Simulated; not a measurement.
**C4H4O2: single points with varied inputs**

Aim: run C4H4O2 under a spread of inputs, and see what each costs and gives.

Method: the settings change from run to run; program: unnamed code, Gaussian basis.

### 1 The molecule

The structure was relaxed beforehand with PBE0-D4 in a triple-zeta def2 set.

SMILES `Oc1ccco1`, 10 atoms, charge 0, spin multiplicity 1.

Atoms are counted from 1 here; the program's logs count them from 0.

Bond lengths: O1–C2 1.336 Å, O1–H7 0.961 Å, C2–C3 1.357 Å, C2–O6 1.334 Å, C3–C4 1.432 Å, C3–H8 1.078 Å, C4–C5 1.348 Å, C4–H9 1.078 Å, C5–O6 1.368 Å, C5–H10 1.076 Å. Angles: C2–O1–H7 108.6°, O1–C2–C3 134.7°, O1–C2–O6 113.5°, C3–C2–O6 111.8°, C2–C3–C4 104.9°, C2–C3–H8 127.1°, C4–C3–H8 128.0°, C3–C4–C5 106.7°, C3–C4–H9 127.0°, C5–C4–H9 126.3°, C4–C5–O6 110.0°, C4–C5–H10 134.3°, O6–C5–H10 115.7°, C2–O6–C5 106.7°.

### 2 B2PLYP/def2-mTZVP

Set apart from the defaults: unrestricted orbitals, high accuracy.

The input, in.yaml:

```yaml
crystal:
  periodic: [false, false, false]
  atoms:
    - {symbol: O, position_ang: [0.124705, -0.992496, -2.009464]}
    - {symbol: C, position_ang: [0.058299, -0.373269, -0.827311]}
    - {symbol: C, position_ang: [-0.066888, -0.784316, 0.460134]}
    - {symbol: C, position_ang: [-0.070652, 0.421843, 1.231736]}
    - {symbol: C, position_ang: [0.050711, 1.441472, 0.357721]}
    - {symbol: O, position_ang: [0.130933, 0.955820, -0.918446]}
    - {symbol: H, position_ang: [0.059714, -1.939810, -1.863338]}
    - {symbol: H, position_ang: [-0.145256, -1.799132, 0.814555]}
    - {symbol: H, position_ang: [-0.153870, 0.506830, 2.303480]}
    - {symbol: H, position_ang: [0.095604, 2.511958, 0.453831]}
basis:
  gaussian: {orbitals: def2-mTZVP}
magnetization: {spin_polarized: true, initial_magnetization: 0}
hamiltonian: {xc: {name: B2PLYP}}
accuracy: high
output: {forces: true}
```

On the command line:

```console
$ dft run in.yaml --threads 4 --pin off --events-out ev --progress --plain --max-ram 10444MiB
```

Standard output:

```text
Functional definition: B2PLYP
  name "B2PLYP"
  cite "Grimme, J. Chem. Phys. 124, 034108 (2006) doi:10.1063/1.2148954"
  cite "Becke, Phys. Rev. A 38, 3098 (1988) doi:10.1103/PhysRevA.38.3098"
  cite "Lee, Yang & Parr, Phys. Rev. B 37, 785 (1988) doi:10.1103/PhysRevB.37.785"
  parameter a = 0.53
  parameter c = 0.27
  exchange = (1 - a)*b88_x + a*exact_x
  correlation = (1 - c)*lyp_c + c*(mp2_os + mp2_ss)
2796 factors; integrals over basis functions are off by at most 3.9e-9 eV
mean field evaluation 1: about -8287.0650 eV, gradient 3.7e1 eV
mean field evaluation 2: about -8287.1660 eV, gradient 3.7e1 eV
mean field evaluation 4: about -8292.6704 eV, gradient 3.2e0 eV
mean field evaluation 8: about -8292.7211 eV, gradient 4.1e-1 eV
mean field evaluation 16: about -8292.7218 eV, gradient 2.0e-4 eV
mean field -8292.72175428 eV, -304.7519034612 hartree, gradient 3.1e-8 eV, S^2 0.000000; 0 other end points of the search recorded, 0 dependent functions left out
6 core orbitals not correlated: weight in the atoms' cores, before any rotation towards them, 1.000 or more for the frozen orbitals, at most 0.000 for the correlated occupied ones
reference -8292.72178009 eV, -304.7519044097 hartree; 16, 16 occupied and 114, 114 virtual orbitals, 2796 factors
second order -30.81591408 eV of doubles, -0.00000000 eV of singles
the calculation of the forces begins
Total energy: -8301.04207689 eV, -305.0576696774 hartree
Atom 0 at     0.124705    -0.992496    -2.009464 Å, force     0.048931     0.009250    -0.587521 eV/Å
Atom 1 at     0.058299    -0.373269    -0.827311 Å, force    -0.044674    -0.325936     0.356684 eV/Å
Atom 2 at    -0.066888    -0.784316     0.460134 Å, force    -0.021764    -0.223922     0.130743 eV/Å
Atom 3 at    -0.070652     0.421843     1.231736 Å, force    -0.032876    -0.067724     0.354216 eV/Å
Atom 4 at     0.050711     1.441472     0.357721 Å, force    -0.003428     0.554372     0.384726 eV/Å
Atom 5 at     0.130933     0.955820    -0.918446 Å, force     0.066096     0.424533    -0.554886 eV/Å
Atom 6 at     0.059714    -1.939810    -1.863338 Å, force    -0.017008    -0.339655    -0.008878 eV/Å
Atom 7 at    -0.145256    -1.799132     0.814555 Å, force     0.003300     0.054005    -0.006210 eV/Å
Atom 8 at    -0.153870     0.506830     2.303480 Å, force     0.004429    -0.007724    -0.060161 eV/Å
Atom 9 at     0.095604     2.511958     0.453831 Å, force    -0.003007    -0.077200    -0.008714 eV/Å
Dipole moment:    -0.037017    -0.336411     0.225678 e Å
```

Wall time 14 s (4 threads of Intel Xeon Platinum 8488C, shared host); peak memory 1.1 GiB.

Largest force 0.702 eV/Å, dipole 1.95 D, ⟨S²⟩ 0.000.

### 3 rPW86-PBE/def2-mTZVP

Options: multiplicity 3, high accuracy, the search for lower states set to light.

in.yaml: that of step 2 with these lines changed.

```diff
@@ -15,5 +15,6 @@
   gaussian: {orbitals: def2-mTZVP}
-magnetization: {spin_polarized: true, initial_magnetization: 0}
-hamiltonian: {xc: {name: B2PLYP}}
+magnetization: {spin_polarized: true, initial_magnetization: 2}
+hamiltonian: {xc: {name: rPW86-PBE}}
 accuracy: high
+scf: {lower_state_search: light}
 output: {forces: true}
```

Launched as before.

Standard output:

```text
Functional definition: rPW86-PBE
  name "rPW86-PBE"
  cite "Murray, Lee & Langreth, J. Chem. Theory Comput. 5, 2754 (2009) doi:10.1021/ct900365q"
  cite "Perdew, Burke & Ernzerhof, Phys. Rev. Lett. 77, 3865 (1996) doi:10.1103/PhysRevLett.77.3865"
  parent pbe
  exchange = rpw86_x
  correlation = pbe_c
2796 factors; integrals over basis functions are off by at most 3.9e-9 eV
mean field evaluation 1: about -8307.5842 eV, gradient 5.7e1 eV
mean field evaluation 2: about -8267.4673 eV, gradient 1.0e2 eV
mean field evaluation 4: about -8320.0966 eV, gradient 1.9e1 eV
mean field evaluation 8: about -8321.7361 eV, gradient 6.7e-1 eV
mean field evaluation 16: about -8321.7357 eV, gradient 5.1e-3 eV
mean field evaluation 32: about -8318.6560 eV, gradient 1.7e1 eV
mean field -8321.73569578 eV, -305.8181461448 hartree, gradient 4.5e-8 eV, S^2 2.005899; 7 other end points of the search recorded, 0 dependent functions left out
the calculation of the forces begins
reference -8321.73570872 eV, -305.8181466205 hartree; 23, 21 occupied and 113, 115 virtual orbitals, 2796 factors
Total energy: -8321.73570872 eV, -305.8181466205 hartree
Atom 0 at     0.124705    -0.992496    -2.009464 Å, force     0.083473     0.316869    -0.821525 eV/Å
Atom 1 at     0.058299    -0.373269    -0.827311 Å, force     0.056624    -1.349972    -1.474459 eV/Å
Atom 2 at    -0.066888    -0.784316     0.460134 Å, force    -0.283568     0.699740     3.893619 eV/Å
Atom 3 at    -0.070652     0.421843     1.231736 Å, force    -0.568946    -6.128172     3.270614 eV/Å
Atom 4 at     0.050711     1.441472     0.357721 Å, force     0.372467     4.836213    -1.641085 eV/Å
Atom 5 at     0.130933     0.955820    -0.918446 Å, force     0.423779     2.610612    -3.613145 eV/Å
Atom 6 at     0.059714    -1.939810    -1.863338 Å, force    -0.046333    -0.799497     0.044967 eV/Å
Atom 7 at    -0.145256    -1.799132     0.814555 Å, force    -0.020116    -0.154383     0.156676 eV/Å
Atom 8 at    -0.153870     0.506830     2.303480 Å, force    -0.018027    -0.133121     0.138065 eV/Å
Atom 9 at     0.095604     2.511958     0.453831 Å, force     0.000647     0.101711     0.046274 eV/Å
Dipole moment:    -0.036253    -0.485168     0.127077 e Å
```

It took 9.5 s on 4 threads of Intel Xeon Platinum 8488C, shared host; peak memory 0.85 GiB.

Largest force 6.970 eV/Å, dipole 2.42 D, ⟨S²⟩ 2.006.

### 4 LC-wPBE/aug-cc-pVDZ

This run has atoms shaken by 0.08 Å.

The input, in.yaml:

```yaml
crystal:
  periodic: [false, false, false]
  atoms:
    - {symbol: O, position_ang: [0.033716, -0.955748, -2.014370]}
    - {symbol: C, position_ang: [0.127342, -0.329887, -0.804434]}
    - {symbol: C, position_ang: [-0.086893, -0.747682, 0.437283]}
    - {symbol: C, position_ang: [-0.176981, 0.355094, 1.353561]}
    - {symbol: C, position_ang: [0.131354, 1.414229, 0.359809]}
    - {symbol: O, position_ang: [0.131288, 0.963401, -0.941153]}
    - {symbol: H, position_ang: [0.076446, -1.772696, -1.815039]}
    - {symbol: H, position_ang: [-0.209783, -1.781439, 0.705287]}
    - {symbol: H, position_ang: [-0.142233, 0.580352, 2.157953]}
    - {symbol: H, position_ang: [0.146039, 2.532268, 0.373361]}
basis:
  gaussian: {orbitals: aug-cc-pVDZ}
hamiltonian: {xc: {name: LC-wPBE}}
output: {forces: true}
```

The command is unchanged.

Standard output:

```text
Functional definition: LC-wPBE
  name "LC-wPBE"
  cite "Vydrov & Scuseria, J. Chem. Phys. 125, 234109 (2006) doi:10.1063/1.2409292"
  cite "Heyd & Scuseria, J. Chem. Phys. 120, 7274 (2004) doi:10.1063/1.1668634"
  cite "Ernzerhof & Perdew, J. Chem. Phys. 109, 3313 (1998) doi:10.1063/1.476928"
  cite "Perdew, Burke & Ernzerhof, Phys. Rev. Lett. 77, 3865 (1996) doi:10.1103/PhysRevLett.77.3865"
  parent pbe
  parameter omega = 0.4/bohr
  exchange = pbe_x_sr(omega) + exact_x_lr(omega)
  correlation = pbe_c
1502 factors; their error is unknown
857 factors; integrals over basis functions are off by at most 3.9e-6 eV
mean field evaluation 1: about -8292.8700 eV, gradient 5.2e1 eV
mean field evaluation 2: about -8295.2770 eV, gradient 4.1e1 eV
mean field evaluation 4: about -8298.3990 eV, gradient 2.7e0 eV
mean field evaluation 8: about -8298.4158 eV, gradient 9.3e-2 eV
mean field evaluation 16: about -8298.3628 eV, gradient 6.3e-4 eV
mean field -8298.36278639 eV, -304.9592075676 hartree, gradient 2.4e-5 eV, S^2 0.000000; 0 other end points of the search recorded, 0 dependent functions left out
the calculation of the forces begins
reference -8298.36278643 eV, -304.9592075688 hartree; 22, 22 occupied and 152, 152 virtual orbitals, 1502 factors
Total energy: -8298.36278643 eV, -304.9592075688 hartree
Atom 0 at     0.033716    -0.955748    -2.014370 Å, force     0.077951     9.155484    -1.044810 eV/Å
Atom 1 at     0.127342    -0.329887    -0.804434 Å, force    -1.480551    -0.827132    -2.800491 eV/Å
Atom 2 at    -0.086893    -0.747682     0.437283 Å, force    -0.326241    -1.639745     2.737284 eV/Å
Atom 3 at    -0.176981     0.355094     1.353561 Å, force     1.846129    -0.512716   -24.767916 eV/Å
Atom 4 at     0.131354     1.414229     0.359809 Å, force    -2.094097    -0.131035     2.365703 eV/Å
Atom 5 at     0.131288     0.963401    -0.941153 Å, force     1.101575     1.305317     2.034305 eV/Å
Atom 6 at     0.076446    -1.772696    -1.815039 Å, force     0.410534    -9.923367     1.617015 eV/Å
Atom 7 at    -0.209783    -1.781439     0.705287 Å, force    -0.030138    -0.503501     0.059314 eV/Å
Atom 8 at    -0.142233     0.580352     2.157953 Å, force     0.412855     4.165621    19.353855 eV/Å
Atom 9 at     0.146039     2.532268     0.373361 Å, force     0.081982    -1.088925     0.445740 eV/Å
Dipole moment:     0.017074    -0.245735     0.269049 e Å
```

Wall time 1.7 s (4 threads of Intel Xeon Platinum 8488C, shared host).

Largest force 24.842 eV/Å, dipole 1.75 D.

### 5 r2SCAN/cc-pVDZ

This run has charge +1, multiplicity 2, atoms shaken by 0.08 Å, finite nuclei.

The input, in.yaml:

```yaml
crystal:
  periodic: [false, false, false]
  atoms:
    - {symbol: O, position_ang: [-0.015596, -1.018869, -1.963289]}
    - {symbol: C, position_ang: [0.170083, -0.462840, -0.807958]}
    - {symbol: C, position_ang: [-0.126713, -0.657657, 0.498127]}
    - {symbol: C, position_ang: [0.068668, 0.394704, 1.227535]}
    - {symbol: C, position_ang: [0.056578, 1.462461, 0.347194]}
    - {symbol: O, position_ang: [0.117926, 1.043911, -0.821938]}
    - {symbol: H, position_ang: [0.159497, -1.802953, -1.762042]}
    - {symbol: H, position_ang: [-0.197498, -1.838724, 0.684089]}
    - {symbol: H, position_ang: [-0.240221, 0.442658, 2.243704]}
    - {symbol: H, position_ang: [0.051512, 2.489057, 0.483087]}
basis:
  gaussian: {orbitals: cc-pVDZ, nuclear_model: gaussian}
total_charge: 1
magnetization: {spin_polarized: true, initial_magnetization: 1}
hamiltonian: {xc: {name: r2SCAN}}
output: {forces: true}
```

Launched as before.

Standard output:

```text
Functional definition: r2SCAN
  name "r2SCAN"
  cite "Furness, Kaplan, Ning, Perdew & Sun, J. Phys. Chem. Lett. 11, 8208 (2020) doi:10.1021/acs.jpclett.0c02405"
  cite "Furness, Kaplan, Ning, Perdew & Sun, J. Phys. Chem. Lett. 11, 9248 (2020) doi:10.1021/acs.jpclett.0c03077"
  parent r2scan
  parameter k0 = 0.174
  parameter k1 = 0.065
  parameter a1 = 4.9479
  exchange = r2scan_x(k0 = k0, k1 = k1, a1 = a1)
  correlation = r2scan_c
1222 factors; their error is unknown
mean field evaluation 1: about -8280.2722 eV, gradient 5.3e1 eV
mean field evaluation 2: about -8271.0679 eV, gradient 7.1e1 eV
mean field evaluation 4: about -8291.6920 eV, gradient 5.6e0 eV
mean field evaluation 8: about -8291.8414 eV, gradient 1.8e-1 eV
mean field evaluation 16: about -8291.7875 eV, gradient 2.9e-3 eV
mean field -8291.78748243 eV, -304.7175696038 hartree, gradient 8.2e-5 eV, S^2 0.760489; 0 other end points of the search recorded, 0 dependent functions left out
the calculation of the forces begins
reference -8291.78749053 eV, -304.7175699014 hartree; 22, 21 occupied and 82, 83 virtual orbitals, 1222 factors
Total energy: -8291.78749053 eV, -304.7175699014 hartree
Atom 0 at    -0.015596    -1.018869    -1.963289 Å, force    -1.517425    11.575709    -1.438449 eV/Å
Atom 1 at     0.170083    -0.462840    -0.807958 Å, force    -1.804598     5.506860    -1.634543 eV/Å
Atom 2 at    -0.126713    -0.657657     0.498127 Å, force     0.757380   -10.451457    -0.591346 eV/Å
Atom 3 at     0.068668     0.394704     1.227535 Å, force    -1.407350     2.504598     4.129741 eV/Å
Atom 4 at     0.056578     1.462461     0.347194 Å, force     0.700328    -0.397097     1.371831 eV/Å
Atom 5 at     0.117926     1.043911    -0.821938 Å, force     0.897783    -1.448582    -5.918775 eV/Å
Atom 6 at     0.159497    -1.802953    -1.762042 Å, force     2.245191   -12.602765     1.565806 eV/Å
Atom 7 at    -0.197498    -1.838724     0.684089 Å, force    -0.174312     2.708193     0.799717 eV/Å
Atom 8 at    -0.240221     0.442658     2.243704 Å, force     0.358721     0.228120     1.261695 eV/Å
Atom 9 at     0.051512     2.489057     0.483087 Å, force    -0.055717     2.376422     0.454323 eV/Å
Dipole moment:     0.013845    -0.274923     0.394039 e Å
```

It took 1.6 s on 4 threads of Intel Xeon Platinum 8488C, shared host.

Largest force 12.897 eV/Å, ⟨S²⟩ 0.760.

### 6 HF/aug-pcseg-2

Set apart from the defaults: density fitting with cc-pVTZ-jkfit.

The input, in.yaml:

```yaml
crystal:
  periodic: [false, false, false]
  atoms:
    - {symbol: O, position_ang: [0.124705, -0.992496, -2.009464]}
    - {symbol: C, position_ang: [0.058299, -0.373269, -0.827311]}
    - {symbol: C, position_ang: [-0.066888, -0.784316, 0.460134]}
    - {symbol: C, position_ang: [-0.070652, 0.421843, 1.231736]}
    - {symbol: C, position_ang: [0.050711, 1.441472, 0.357721]}
    - {symbol: O, position_ang: [0.130933, 0.955820, -0.918446]}
    - {symbol: H, position_ang: [0.059714, -1.939810, -1.863338]}
    - {symbol: H, position_ang: [-0.145256, -1.799132, 0.814555]}
    - {symbol: H, position_ang: [-0.153870, 0.506830, 2.303480]}
    - {symbol: H, position_ang: [0.095604, 2.511958, 0.453831]}
basis:
  gaussian: {orbitals: aug-pcseg-2, fitting: {mean_field: cc-pVTZ-jkfit}}
hamiltonian: {xc: {name: HF}}
output: {forces: true}
```

Same command.

Standard output:

```text
Functional definition: HF
  name "HF"
  cite "Fock, Z. Phys. 61, 126 (1930) doi:10.1007/BF01340294"
  parent pbe
  exchange = exact_x
  correlation = 0
594 factors; integrals over basis functions are off by at most 7.9e-1 eV
mean field evaluation 1: about -8256.8889 eV, gradient 4.3e1 eV
mean field evaluation 2: about -8260.4941 eV, gradient 1.9e1 eV
mean field evaluation 4: about -8261.2562 eV, gradient 1.2e0 eV
mean field evaluation 8: about -8261.2604 eV, gradient 2.5e-5 eV
mean field -8261.26040064 eV, -303.5957200402 hartree, gradient 2.5e-5 eV, S^2 0.000000; 0 other end points of the search recorded, 1 dependent functions left out
the calculation of the forces begins
reference -8261.26040064 eV, -303.5957200402 hartree; 22, 22 occupied and 345, 345 virtual orbitals, 594 factors
Total energy: -8261.26040064 eV, -303.5957200402 hartree
Atom 0 at     0.124705    -0.992496    -2.009464 Å, force    -0.133302    -0.954312     0.920992 eV/Å
Atom 1 at     0.058299    -0.373269    -0.827311 Å, force     0.005073     0.419077     0.205650 eV/Å
Atom 2 at    -0.066888    -0.784316     0.460134 Å, force     0.061527    -0.391629    -0.987162 eV/Å
Atom 3 at    -0.070652     0.421843     1.231736 Å, force     0.063806     1.107415    -0.124384 eV/Å
Atom 4 at     0.050711     1.441472     0.357721 Å, force    -0.041091    -0.372789     0.289556 eV/Å
Atom 5 at     0.130933     0.955820    -0.918446 Å, force    -0.086744    -0.815761     0.578482 eV/Å
Atom 6 at     0.059714    -1.939810    -1.863338 Å, force     0.088321     1.105586    -0.297476 eV/Å
Atom 7 at    -0.145256    -1.799132     0.814555 Å, force     0.032272     0.378294    -0.171364 eV/Å
Atom 8 at    -0.153870     0.506830     2.303480 Å, force     0.034266    -0.004238    -0.423418 eV/Å
Atom 9 at     0.095604     2.511958     0.453831 Å, force    -0.024128    -0.471642     0.009126 eV/Å
Dipole moment:    -0.040274    -0.353522     0.254833 e Å
```

Wall time 2.6 s (4 threads of Intel Xeon Platinum 8488C, shared host); peak memory 0.7 GiB.

Largest force 1.333 eV/Å, dipole 2.10 D.

### 7 r2SCAN/def2-mTZVP

Set apart from the defaults: a point charge of 2.00 e beside it, D4 dispersion.

in.yaml: that of step 6 with these lines changed.

```diff
@@ -14,4 +14,3 @@
 basis:
-  gaussian: {orbitals: aug-pcseg-2, fitting: {mean_field: cc-pVTZ-jkfit}}
-hamiltonian: {xc: {name: HF}}
-output: {forces: true}
+  gaussian: {orbitals: def2-mTZVP, point_charges: [{charge: 2.00, position_ang: [3.909, -0.221, 0.729]}]}
+hamiltonian: {xc: {name: r2SCAN}, dispersion: d4}
```

Launched as before.

Standard output:

```text
Functional definition: r2SCAN
  name "r2SCAN"
  cite "Furness, Kaplan, Ning, Perdew & Sun, J. Phys. Chem. Lett. 11, 8208 (2020) doi:10.1021/acs.jpclett.0c02405"
  cite "Furness, Kaplan, Ning, Perdew & Sun, J. Phys. Chem. Lett. 11, 9248 (2020) doi:10.1021/acs.jpclett.0c03077"
  parent r2scan
  parameter k0 = 0.174
  parameter k1 = 0.065
  parameter a1 = 4.9479
  exchange = r2scan_x(k0 = k0, k1 = k1, a1 = a1)
  correlation = r2scan_c
1216 factors; their error is unknown
mean field evaluation 1: about -8294.7111 eV, gradient 7.1e1 eV
mean field evaluation 2: about -8286.1100 eV, gradient 9.0e1 eV
mean field evaluation 4: about -8305.2036 eV, gradient 9.5e0 eV
mean field evaluation 8: about -8305.4028 eV, gradient 3.1e-1 eV
mean field evaluation 16: about -8305.3631 eV, gradient 2.3e-3 eV
mean field -8305.36314348 eV, -305.2164659454 hartree, gradient 1.7e-5 eV, S^2 0.000000; 0 other end points of the search recorded, 0 dependent functions left out
reference -8305.36315329 eV, -305.2164663060 hartree; 22, 22 occupied and 114, 114 virtual orbitals, 1216 factors
Total energy: -8305.41471235 eV, -305.2183610664 hartree
```

Run time: 1.1 s. Hardware: 4 threads of Intel Xeon Platinum 8488C, shared host.

### 8 r2SCANh/6-31G*

Set apart from the defaults: unrestricted orbitals, atoms shaken by 0.08 Å, high accuracy, the search for lower states set to light.

The input, in.yaml:

```yaml
crystal:
  periodic: [false, false, false]
  atoms:
    - {symbol: O, position_ang: [-0.009922, -0.956871, -2.030890]}
    - {symbol: C, position_ang: [-0.027280, -0.250842, -0.716350]}
    - {symbol: C, position_ang: [-0.146979, -0.719190, 0.376973]}
    - {symbol: C, position_ang: [-0.126998, 0.409126, 1.314889]}
    - {symbol: C, position_ang: [0.087248, 1.411662, 0.386360]}
    - {symbol: O, position_ang: [0.172535, 1.032765, -0.924056]}
    - {symbol: H, position_ang: [0.040763, -2.068144, -1.892401]}
    - {symbol: H, position_ang: [-0.041287, -1.675400, 0.840060]}
    - {symbol: H, position_ang: [-0.198305, 0.547967, 2.319437]}
    - {symbol: H, position_ang: [0.078077, 2.529291, 0.323051]}
basis:
  gaussian: {orbitals: "6-31G*"}
magnetization: {spin_polarized: true, initial_magnetization: 0}
hamiltonian: {xc: {name: r2SCANh}}
accuracy: high
scf: {lower_state_search: light}
output: {forces: true}
```

The command is unchanged.

Standard output:

```text
Functional definition: r2SCANh
  name "r2SCANh"
  cite "Bursch, Neugebauer, Ehlert & Grimme, J. Chem. Phys. 156, 134105 (2022) doi:10.1063/5.0086040"
  cite "Furness, Kaplan, Ning, Perdew & Sun, J. Phys. Chem. Lett. 11, 8208 (2020) doi:10.1021/acs.jpclett.0c02405"
  cite "Furness, Kaplan, Ning, Perdew & Sun, J. Phys. Chem. Lett. 11, 9248 (2020) doi:10.1021/acs.jpclett.0c03077"
  parent r2scan
  parameter a = 0.1
  parameter k0 = 0.174
  parameter k1 = 0.065
  parameter a1 = 4.9479
  exchange = (1 - a)*r2scan_x(k0 = k0, k1 = k1, a1 = a1) + a*exact_x
  correlation = r2scan_c
2259 factors; integrals over basis functions are off by at most 3.3e-9 eV
mean field evaluation 1: about -8292.4569 eV, gradient 3.7e1 eV
mean field evaluation 2: about -8290.2581 eV, gradient 4.3e1 eV
mean field evaluation 4: about -8298.1833 eV, gradient 2.6e0 eV
mean field evaluation 8: about -8298.2844 eV, gradient 7.3e-2 eV
mean field evaluation 16: about -8298.2845 eV, gradient 8.7e-5 eV
mean field -8298.28447218 eV, -304.9563295735 hartree, gradient 6.6e-8 eV, S^2 0.000000; 0 other end points of the search recorded, 0 dependent functions left out
the calculation of the forces begins
reference -8298.28447310 eV, -304.9563296070 hartree; 22, 22 occupied and 76, 76 virtual orbitals, 2259 factors
Total energy: -8298.28447310 eV, -304.9563296070 hartree
Atom 0 at    -0.009922    -0.956871    -2.030890 Å, force     0.327476    -2.672761     2.735386 eV/Å
Atom 1 at    -0.027280    -0.250842    -0.716350 Å, force     1.548567    -1.094467   -16.887079 eV/Å
Atom 2 at    -0.146979    -0.719190     0.376973 Å, force    -1.022443    -4.164274    13.680393 eV/Å
Atom 3 at    -0.126998     0.409126     1.314889 Å, force     0.919783     1.800785    -5.872392 eV/Å
Atom 4 at     0.087248     1.411662     0.386360 Å, force    -0.205196     4.179635     1.551814 eV/Å
Atom 5 at     0.172535     1.032765    -0.924056 Å, force    -0.722743    -0.777069     1.606465 eV/Å
Atom 6 at     0.040763    -2.068144    -1.892401 Å, force    -0.250611     4.789184    -0.019301 eV/Å
Atom 7 at    -0.041287    -1.675400     0.840060 Å, force    -0.457297    -0.933276    -0.735713 eV/Å
Atom 8 at    -0.198305     0.547967     2.319437 Å, force    -0.263767    -0.061166     2.753948 eV/Å
Atom 9 at     0.078077     2.529291     0.323051 Å, force     0.126230    -1.066591     1.186479 eV/Å
Dipole moment:     0.014453    -0.297841     0.422156 e Å
```

Wall time 4.4 s (4 threads of Intel Xeon Platinum 8488C, shared host); peak memory 0.73 GiB.

Largest force 16.993 eV/Å, dipole 2.48 D, ⟨S²⟩ 0.000.

[end of part 1 of 2]
